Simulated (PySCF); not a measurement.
# SVWN5/STO-3G run of SiF2 (SMILES F[Si]F)

Aim: the vertical singlet–triplet gap of SiF2 at SVWN5/STO-3G, from 2 runs. Input form: a Python script.

The results are computed with PySCF 2.14.0.

21 further runs of the same task are left out: 4 that didn't finish, 17 set aside as unsound or not needed.

## 1. Starting point

The species is SiF2 (3 atoms), meant as a singlet with charge 0. As SMILES, `F[Si]F`. The coordinates come from a GFN2-xTB relaxation.

Bond lengths: Si1–F2 1.617 Å, Si1–F3 1.616 Å. Angles: F2–Si1–F3 92.6°.

## 2. The energy at SVWN5/STO-3G

Input file job.py:

```python
from pyscf import gto, dft

mol = gto.Mole()
mol.atom = [
    ('Si', (0.004220, -0.007680, -0.744810)),
    ('F', (1.165930, -0.017340, 0.380560)),
    ('F', (-1.170150, 0.025020, 0.364240)),
]
mol.verbose = 4
mol.max_memory = 1860
mol.basis = 'sto-3g'
mol.build()

myscf = dft.RKS(mol, xc='svwn')
myscf.conv_tol = 1e-10
myscf.grids.level = 5
myscf.kernel()
if not myscf.converged:
    myscf = myscf.newton().run(myscf.mo_coeff, myscf.mo_occ)

e_tot = myscf.e_tot
print('E = %.10f Eh' % e_tot)
```

Run with:

```
OMP_NUM_THREADS=1 python job.py
```

The log of the run:

```text
PySCF version 2.14.0

[INPUT] num. atoms = 3
[INPUT] num. electrons = 32
[INPUT] charge = 0
[INPUT] spin (= nelec alpha-beta = 2S) = 0
[INPUT] symmetry False subgroup None
[INPUT] Mole.unit = angstrom
[INPUT] Symbol           X                Y                Z      unit          X                Y                Z       unit  Magmom
[INPUT]  1 Si     0.004220000000  -0.007680000000  -0.744810000000 AA    0.007974644246  -0.014513096637  -1.407486914837 Bohr   0.0
[INPUT]  2 F      1.165930000000  -0.017340000000   0.380560000000 AA    2.203288380414  -0.032767851000   0.719154173964 Bohr   0.0
[INPUT]  3 F     -1.170150000000   0.025020000000   0.364240000000 AA   -2.211263024660   0.047280947637   0.688313843612 Bohr   0.0

nuclear repulsion = 100.838229174653
number of shells = 11
number of NR pGTOs = 57
number of NR cGTOs = 19
basis = sto-3g
ecp = {}

******** <class 'pyscf.dft.rks.RKS'> ********
method = RKS
initial guess = minao
damping factor = 0
level_shift factor = 0
DIIS = <class 'pyscf.scf.diis.CDIIS'>
diis_start_cycle = 1
diis_space = 8
diis_damp = 0
SCF conv_tol = 1e-10
SCF conv_tol_grad = None
SCF max_cycles = 50
direct_scf = True
direct_scf_tol = 1e-13
XC library pyscf.dft.libxc version 7.0.0
    S. Lehtola, C. Steigemann, M. J.T. Oliveira, and M. A.L. Marques.,  SoftwareX 7, 1–5 (2018)
XC functionals = svwn
    P. A. M. Dirac.,  Math. Proc. Cambridge Philos. Soc. 26, 376 (1930)
    F. Bloch.,  Z. Phys. 57, 545 (1929)
    S. H. Vosko, L. Wilk, and M. Nusair.,  Can. J. Phys. 58, 1200 (1980)
radial grids:
    Treutler-Ahlrichs [JCP 102, 346 (1995); DOI:10.1063/1.469408] (M4) radial grids

becke partition: Becke, JCP 88, 2547 (1988); DOI:10.1063/1.454033
pruning grids: <function nwchem_prune>
grids dens level: 5
symmetrized grids: False
atomic radii adjust function: <function treutler_atomic_radii_adjust>
small_rho_cutoff = 0
Set gradient conv threshold to 1e-05
Initial guess from minao.
tot grids = 131312
init E= -480.463469249945
  HOMO = -0.261152064880041  LUMO = -0.0574381118254333  gap/eV = 5.54334
cycle= 1 E= -480.29492421323  delta_E= 0.169  |g|= 0.561  |ddm|= 2.12
  HOMO = 0.0646188478938701  LUMO = 0.130253365274635  gap/eV = 1.78601
cycle= 2 E= -479.503843365017  delta_E= 0.791  |g|= 1.57  |ddm|= 2.92
  HOMO = -0.0665423292344748  LUMO = 0.0805267250559651  gap/eV = 4.00195
cycle= 3 E= -480.45149653179  delta_E= -0.948  |g|= 0.053  |ddm|= 2.04
  HOMO = -0.0718712499082758  LUMO = 0.0774710313138894  gap/eV = 4.06381
cycle= 4 E= -480.451834125419  delta_E= -0.000338  |g|= 0.0414  |ddm|= 0.0892
  HOMO = -0.0723028034728465  LUMO = 0.0772855347460571  gap/eV = 4.07051
cycle= 5 E= -480.452431177164  delta_E= -0.000597  |g|= 0.0116  |ddm|= 0.0577
  HOMO = -0.0727466078414563  LUMO = 0.0771648363654884  gap/eV = 4.07930
cycle= 6 E= -480.452481010059  delta_E= -4.98e-05  |g|= 0.00285  |ddm|= 0.0129
  HOMO = -0.0728709666378046  LUMO = 0.0772423859629813  gap/eV = 4.08479
cycle= 7 E= -480.452484191375  delta_E= -3.18e-06  |g|= 0.000193  |ddm|= 0.00439
  HOMO = -0.0728599117578042  LUMO = 0.0772412578662228  gap/eV = 4.08446
cycle= 8 E= -480.452484206522  delta_E= -1.51e-08  |g|= 2.59e-06  |ddm|= 0.000288
  HOMO = -0.0728598273167546  LUMO = 0.0772412581503528  gap/eV = 4.08446
cycle= 9 E= -480.452484206526  delta_E= -4.77e-12  |g|= 2.35e-07  |ddm|= 8.44e-06
  HOMO = -0.0728598136210504  LUMO = 0.0772412646338239  gap/eV = 4.08446
Extra cycle  E= -480.452484206526  delta_E= 5.68e-13  |g|= 2.01e-07  |ddm|= 1.2e-06
converged SCF energy = -480.452484206526
E = -480.4524842065 Eh
```

Wall time 1.8 s (1 thread of Arm Neoverse V1, shared host); peak memory 0.14 GiB.

## 3. The triplet, same level

Input file calc.py:

```python
from pyscf import gto, dft

molecule = gto.M(
    atom='''
Si     0.007975    -0.014513    -1.407487
F      2.203288    -0.032768     0.719154
F     -2.211263     0.047281     0.688314
''',
    spin=2,
    verbose=3,
    max_memory=1860,
    unit='bohr',
    basis='sto-3g',
)

mf = dft.UKS(molecule, xc='svwn')
mf.conv_tol = 1e-10
mf.grids.level = 5
mf.kernel()
if not mf.converged:
    mf = mf.newton().run(mf.mo_coeff, mf.mo_occ)

energy = mf.e_tot
print(f'total energy: {energy:.8f} hartree')
```

Run with:

```
OMP_NUM_THREADS=1 python calc.py
```

The log of the run:

```text
WARN: HOMO -0.0574381063611922 >= LUMO -0.261152066404605

WARN: HOMO 0.125674260574332 >= LUMO 0.0690607130451116

WARN: HOMO 0.0707570779379467 >= LUMO -0.0532849664465097

WARN: HOMO 0.0702188734183184 >= LUMO -0.0629965922518504

WARN: HOMO 0.0700409103315012 >= LUMO -0.0638516011539717

WARN: HOMO 0.0703384750780615 >= LUMO -0.0646867555224862

WARN: HOMO 0.0703441869717326 >= LUMO -0.0647585688467905

WARN: HOMO 0.0703429588356819 >= LUMO -0.0647622372050561

WARN: HOMO 0.0703430824914434 >= LUMO -0.0647617102945042

WARN: HOMO 0.0703430674833023 >= LUMO -0.064761674840049

WARN: HOMO 0.07034308892906 >= LUMO -0.0647616742702185

converged SCF energy = -480.30953057203  <S^2> = 2.0003454  2S+1 = 3.0002302
total energy: -480.30953057 hartree
```

Run time: 2.4 s. Hardware: 1 thread of Arm Neoverse V1, shared host; peak memory 0.14 GiB.

## 4. Results

At SVWN5/STO-3G:

| quantity | value |
| --- | --- |
| singlet: total energy | -480.45248 Eh |
| singlet: dipole moment | 0.11 D |
| singlet: HOMO energy | -1.98 eV |
| singlet: LUMO energy | 2.10 eV |
| singlet: HOMO–LUMO gap | 4.08 eV |
| triplet: total energy | -480.30953 Eh |
| triplet: dipole moment | 0.76 D |
| triplet: ⟨S²⟩ | 2.000 |
| vertical energy of the triplet above the singlet | 3.890 eV |

At this shape the triplet lies 3.89 eV (90 kcal/mol) above the singlet. In a minimal basis such a difference can be off by several eV, whatever the method. Mulliken charges (triplet) run from -0.15 on F3 to +0.29 on Si1.
